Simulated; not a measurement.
**B2HCl (triplet): one geometry, many settings**

What do other methods and options give for B2HCl (triplet) at this geometry, and how long do they take?

Method: the settings change from run to run; program: unnamed code, Gaussian basis.

18 further runs of the same task are left out: 7 that didn't finish, 11 set aside as unsound or not needed.

## Step 1: What is computed

The geometry is a PBE0/def2-TZVP stationary point (not a proven minimum) of the parent state, kept for this charge and spin.

4 atoms, charge 0, spin multiplicity 3.

Atoms are counted from 1 here; the program's logs count them from 0.

Bond lengths: B1–B2 1.516 Å, B1–H4 1.174 Å, B2–Cl3 1.678 Å. Angles: B2–B1–H4 180.0°, B1–B2–Cl3 180.0°.

## Step 2: CASCI(4,3)/STO-3G

File in.yaml:

```yaml
crystal:
  periodic: [false, false, false]
  atoms:
    - {symbol: B, position_ang: [0.000000, 0.000000, 0.883625]}
    - {symbol: B, position_ang: [0.000000, 0.000000, -0.631972]}
    - {symbol: Cl, position_ang: [0.000000, 0.000000, -2.309722]}
    - {symbol: H, position_ang: [0.000000, 0.000000, 2.058069]}
basis:
  gaussian: {orbitals: STO-3G, point_charges: [{charge: 0.50, position_ang: [2.553, -0.224, -0.938]}]}
magnetization: {spin_polarized: false, initial_magnetization: 2}
correlation: {active_space: {window: {electrons: 4, orbitals: 3}, fixed_orbitals: true}}
```

On the command line:

```sh
> dft run in.yaml --threads 1 --pin off --events-out ev --progress --plain --max-ram 2393MiB
```

What it wrote:

```text
Functional definition: HF
  name "HF"
  cite "Fock, Z. Phys. 61, 126 (1930) doi:10.1007/BF01340294"
  parent pbe
  exchange = exact_x
  correlation = 0
234 factors; integrals over basis functions are off by at most 2.0e-4 eV
mean field evaluation 1: about -13707.8401 eV, gradient 1.4e1 eV
mean field evaluation 2: about -13707.8544 eV, gradient 1.4e1 eV
mean field evaluation 4: about -13708.8551 eV, gradient 1.8e0 eV
mean field evaluation 8: about -13708.8726 eV, gradient 4.6e-2 eV
mean field -13708.87271243 eV, -503.7917799741 hartree, gradient 2.0e-6 eV, S^2 2.000000; 0 other end points of the search recorded, 0 dependent functions left out
reference -13708.87271243 eV, -503.7917799741 hartree; 15, 13 occupied and 5, 7 virtual orbitals, 234 factors
state -13708.87271243 eV, -503.7917799741 hartree
Total energy: -13708.87271243 eV, -503.7917799741 hartree
```

It took 0.84 s on 1 thread of Intel Xeon at 2.50GHz, shared host.

From the report: 9 determinants; active occupations 2.00, 1.00, 1.00. With so small a space the active step adds no correlation: the energy is the mean field's.

## Step 3: CCSD on UHF/cc-pVDZ

File in.yaml:

```yaml
crystal:
  periodic: [false, false, false]
  atoms:
    - {symbol: B, position_ang: [0.000000, 0.000000, 0.883625]}
    - {symbol: B, position_ang: [0.000000, 0.000000, -0.631972]}
    - {symbol: Cl, position_ang: [0.000000, 0.000000, -2.309722]}
    - {symbol: H, position_ang: [0.000000, 0.000000, 2.058069]}
basis:
  gaussian: {orbitals: cc-pVDZ}
magnetization: {spin_polarized: true, initial_magnetization: 2}
correlation: {method: ccsd, electrons: valence}
```

The command is unchanged.

What it wrote, shortened:

```text
Functional definition: HF
  name "HF"
  cite "Fock, Z. Phys. 61, 126 (1930) doi:10.1007/BF01340294"
  parent pbe
[...]
502 factors; integrals over basis functions are off by at most 1.3e-3 eV
[...]
mean field -13861.42812460 eV, -509.3980879655 hartree, gradient 4.2e-6 eV, S^2 2.011797; 0 other end points of the search recorded, 0 dependent functions left out
7 core orbitals not correlated: weight in the atoms' cores, before any rotation towards them, 1.000 or more for the frozen orbitals, at most 0.000 for the correlated occupied ones
reference -13861.42812460 eV, -509.3980879655 hartree; 8, 6 occupied and 36, 38 virtual orbitals, 502 factors
second order -7.03183115 eV of doubles, -0.00000000 eV of singles
cycle   1  -7.67556256 eV  change   -6.4e-1 eV  update   6.9e-2
[...]
cycle  10  -7.93868161 eV  change    5.2e-6 eV  update   5.8e-6
Total energy: -13869.36680621 eV, -509.6898291337 hartree
```

Run time: 5.5 s. Hardware: 1 thread of Intel Xeon at 2.50GHz, shared host.

From the report: ⟨S²⟩ of the determinant 2.012 (pure triplet: 2.00); correlation -7.9387 eV; T1 0.015; largest double amplitude 0.08.

## Step 4: CASSCF(4,6)/6-31G

Changes to in.yaml since step 3:

```diff
@@ -8,4 +8,5 @@
 basis:
-  gaussian: {orbitals: cc-pVDZ}
-magnetization: {spin_polarized: true, initial_magnetization: 2}
-correlation: {method: ccsd, electrons: valence}
+  gaussian: {orbitals: 6-31G}
+magnetization: {spin_polarized: false, initial_magnetization: 2}
+hamiltonian: {pseudopotentials: {relativity: none}}
+correlation: {active_space: {window: {electrons: 4, orbitals: 6}, states: [{multiplicity: 3, weights: [1, 1, 1, 0.5]}, {multiplicity: 5, weights: [1]}], root: 2}}
```

The command is unchanged.

What it wrote, shortened:

```text
Functional definition: HF
  name "HF"
  cite "Fock, Z. Phys. 61, 126 (1930) doi:10.1007/BF01340294"
  parent pbe
[...]
677 factors; integrals over basis functions are off by at most 1.5e-7 eV
[...]
mean field -13859.36695272 eV, -509.3223412962 hartree, gradient 2.6e-6 eV, S^2 2.000000; 0 other end points of the search recorded, 0 dependent functions left out
reference -13859.36695272 eV, -509.3223412962 hartree; 15, 13 occupied and 18, 20 virtual orbitals, 677 factors
state -13860.07301652 eV, -509.3482886621 hartree
state -13855.31260889 eV, -509.1733469087 hartree
state -13855.31215720 eV, -509.1733303093 hartree
state -13855.16486485 eV, -509.1679174150 hartree
state -13850.38129509 eV, -508.9921244688 hartree
[...]
Total energy: -13855.31215720 eV, -509.1733303093 hartree
```

It took 9.6 s on 1 thread of Intel Xeon at 2.50GHz, shared host.

From the report: 225 determinants; active occupations (of the averaged states) 1.76, 0.72, 0.72, 0.50, 0.28, 0.01.

## Step 5: CCSD(T)/cc-pVDZ

File in.yaml:

```yaml
crystal:
  periodic: [false, false, false]
  atoms:
    - {symbol: B, position_ang: [0.000000, 0.000000, 0.883625]}
    - {symbol: B, position_ang: [0.000000, 0.000000, -0.631972]}
    - {symbol: Cl, position_ang: [0.000000, 0.000000, -2.309722]}
    - {symbol: H, position_ang: [0.000000, 0.000000, 2.058069]}
basis:
  gaussian: {orbitals: cc-pVDZ}
magnetization: {spin_polarized: true, initial_magnetization: 2}
hamiltonian: {xc: {name: B3LYP}}
correlation: {method: ccsd_t, electrons: outside_noble_gas}
output: {forces: true}
```

The command is unchanged.

What it wrote, shortened:

```text
Functional definition: B3LYP
  name "B3LYP"
  cite "Stephens, Devlin, Chabalowski & Frisch, J. Phys. Chem. 98, 11623 (1994) doi:10.1021/j100096a001"
  cite "Becke, Phys. Rev. A 38, 3098 (1988) doi:10.1103/PhysRevA.38.3098"
  cite "Lee, Yang & Parr, Phys. Rev. B 37, 785 (1988) doi:10.1103/PhysRevB.37.785"
  cite "Vosko, Wilk & Nusair, Can. J. Phys. 58, 1200 (1980) doi:10.1139/p80-159"
[...]
502 factors; integrals over basis functions are off by at most 1.3e-3 eV
[...]
mean field -13889.87046863 eV, -510.4433248297 hartree, gradient 4.4e-6 eV, S^2 2.003711; 0 other end points of the search recorded, 0 dependent functions left out
7 core orbitals not correlated: weight in the atoms' cores, before any rotation towards them, 1.000 or more for the frozen orbitals, at most 0.000 for the correlated occupied ones
reference -13861.04954294 eV, -509.3841753462 hartree; 8, 6 occupied and 36, 38 virtual orbitals, 502 factors
second order -7.33157722 eV of doubles, -0.21948072 eV of singles
cycle   1  -7.98586381 eV  change   -4.4e-1 eV  update   6.8e-2
[...]
cycle  11  -8.21456072 eV  change   -4.1e-7 eV  update   1.1e-6
perturbative correction -0.25867370 eV, -0.0095060831 hartree
[...]
Total energy: -13869.52277736 eV, -509.6955609679 hartree
Atom 0 at     0.000000     0.000000     0.883625 Å, force    -0.000000     0.000000     0.084289 eV/Å
Atom 1 at     0.000000     0.000000    -0.631972 Å, force     0.000000    -0.000000     0.624772 eV/Å
Atom 2 at     0.000000     0.000000    -2.309722 Å, force     0.000000     0.000000    -1.151219 eV/Å
Atom 3 at     0.000000     0.000000     2.058069 Å, force     0.000000    -0.000000     0.442158 eV/Å
Dipole moment:    -0.000000    -0.000000    -0.132598 e Å
```

Run time: 28 s. Hardware: 1 thread of Intel Xeon at 2.50GHz, shared host.

From the report: ⟨S²⟩ of the determinant 2.004 (pure triplet: 2.00); correlation -8.4732 eV; T1 0.012; largest double amplitude 0.07. The orbitals are Kohn-Sham ones, so correlation energy and T1 don't compare with those on Hartree-Fock orbitals.

## Step 6: CISD/6-31G*

File in.yaml:

```yaml
crystal:
  periodic: [false, false, false]
  atoms:
    - {symbol: B, position_ang: [0.000000, 0.000000, 0.883625]}
    - {symbol: B, position_ang: [0.000000, 0.000000, -0.631972]}
    - {symbol: Cl, position_ang: [0.000000, 0.000000, -2.309722]}
    - {symbol: H, position_ang: [0.000000, 0.000000, 2.058069]}
basis:
  gaussian: {orbitals: "6-31G*"}
magnetization: {spin_polarized: false, initial_magnetization: 2}
correlation: {active_space: {ras: {orbitals: [6, 2, 36], electrons: 14, max_holes: 2, max_particles: 2}, fixed_orbitals: true}}
```

Same command.

What it wrote:

```text
Functional definition: HF
  name "HF"
  cite "Fock, Z. Phys. 61, 126 (1930) doi:10.1007/BF01340294"
  parent pbe
  exchange = exact_x
  correlation = 0
478 factors; integrals over basis functions are off by at most 1.0e-3 eV
mean field evaluation 1: about -13859.5918 eV, gradient 1.4e1 eV
mean field evaluation 2: about -13859.6467 eV, gradient 1.4e1 eV
mean field evaluation 4: about -13860.5673 eV, gradient 2.0e0 eV
mean field evaluation 8: about -13860.5854 eV, gradient 9.6e-2 eV
mean field -13860.58546471 eV, -509.3671207856 hartree, gradient 7.6e-6 eV, S^2 2.000000; 0 other end points of the search recorded, 0 dependent functions left out
reference -13860.58546471 eV, -509.3671207856 hartree; 15, 13 occupied and 36, 38 virtual orbitals, 478 factors
state -13867.66682403 eV, -509.6273559409 hartree
Total energy: -13867.66682403 eV, -509.6273559409 hartree
```

Run time: 34 s. Hardware: 1 thread of Intel Xeon at 2.50GHz, shared host.

From the report: 103,984 determinants.

## Step 7: CCSD(T) on UHF/cc-pVDZ

File in.yaml:

```yaml
crystal:
  periodic: [false, false, false]
  atoms:
    - {symbol: B, position_ang: [0.000000, 0.000000, 0.883625]}
    - {symbol: B, position_ang: [0.000000, 0.000000, -0.631972]}
    - {symbol: Cl, position_ang: [0.000000, 0.000000, -2.309722]}
    - {symbol: H, position_ang: [0.000000, 0.000000, 2.058069]}
basis:
  gaussian: {orbitals: cc-pVDZ}
magnetization: {spin_polarized: true, initial_magnetization: 2}
correlation: {method: ccsd_t, electrons: valence}
scf: {lower_state_search: off}
output: {forces: true}
```

Same command.

What it wrote, shortened:

```text
Functional definition: HF
  name "HF"
  cite "Fock, Z. Phys. 61, 126 (1930) doi:10.1007/BF01340294"
  parent pbe
[...]
502 factors; integrals over basis functions are off by at most 1.3e-3 eV
[...]
mean field -13861.42812460 eV, -509.3980879655 hartree, gradient 4.2e-6 eV, S^2 2.011797; 0 other end points of the search recorded, 0 dependent functions left out
7 core orbitals not correlated: weight in the atoms' cores, before any rotation towards them, 1.000 or more for the frozen orbitals, at most 0.000 for the correlated occupied ones
reference -13861.42812460 eV, -509.3980879655 hartree; 8, 6 occupied and 36, 38 virtual orbitals, 502 factors
second order -7.03183115 eV of doubles, -0.00000000 eV of singles
cycle   1  -7.67556254 eV  change   -6.4e-1 eV  update   6.9e-2
[...]
cycle  12  -7.93868124 eV  change    3.9e-7 eV  update   8.7e-7
perturbative correction -0.23733589 eV, -0.0087219329 hartree
[...]
Total energy: -13869.60414173 eV, -509.6985510531 hartree
Atom 0 at     0.000000     0.000000     0.883625 Å, force     0.000000     0.000000     0.079699 eV/Å
Atom 1 at     0.000000     0.000000    -0.631972 Å, force     0.000000    -0.000000     0.616808 eV/Å
Atom 2 at     0.000000     0.000000    -2.309722 Å, force    -0.000000    -0.000000    -1.137677 eV/Å
Atom 3 at     0.000000     0.000000     2.058069 Å, force    -0.000000    -0.000000     0.441170 eV/Å
Dipole moment:     0.000000     0.000000    -0.131640 e Å
Checks for a lower state left out: starts, cluster_reference, orbital_swaps, neighbouring_geometries, increment
```

Run time: 20 s. Hardware: 1 thread of Intel Xeon at 2.50GHz, shared host.

From the report: ⟨S²⟩ of the determinant 2.012 (pure triplet: 2.00); correlation -8.1760 eV; T1 0.015; largest double amplitude 0.08.

## Step 8: The runs in one table

Where basis and cores are those of an earlier UCCSDT(Q)/cc-pVDZ run (-13869.6532 eV), and the state is the same kind, the miss against it is given.

| level | correlated | functions | energy (eV) | from UCCSDT(Q) (meV) | time |
| --- | --- | --- | --- | --- | --- |
| CASCI(4,3)/STO-3G (beside a point charge) |  | 20 | -13708.8727 |  | 0.84 s |
| CCSD on UHF/cc-pVDZ | valence | 51 | -13869.3668 | 286.4 | 5.5 s |
| CASSCF(4,6)/6-31G (excited root 2 of an average) |  | 33 | -13855.3122 |  | 9.6 s |
| CCSD(T)/cc-pVDZ (on B3LYP orbitals) | outside noble gas | 51 | -13869.5228 | 130.5 | 28 s |
| CISD/6-31G* | outside noble gas | 51 | -13867.6668 |  | 34 s |
| CCSD(T) on UHF/cc-pVDZ | valence | 51 | -13869.6041 | 49.1 | 20 s |

## Step 9: Results

```
quantity                                              value
    runs                                                  6
quickest  CASCI(4,3)/STO-3G (beside a point charge), 0.84 s
 slowest                                  CISD/6-31G*, 34 s
```

**Reading.** Total energies in different bases, with other cores or another treatment of relativity can't be set against each other. CISD/6-31G* took 40 times as long as CASCI(4,3)/STO-3G (beside a point charge); the jobs differ in more than the method. Among the correlated runs with a miss given, it spans +49 to +286 meV. Cores frozen from Kohn-Sham orbitals shift the total energy.
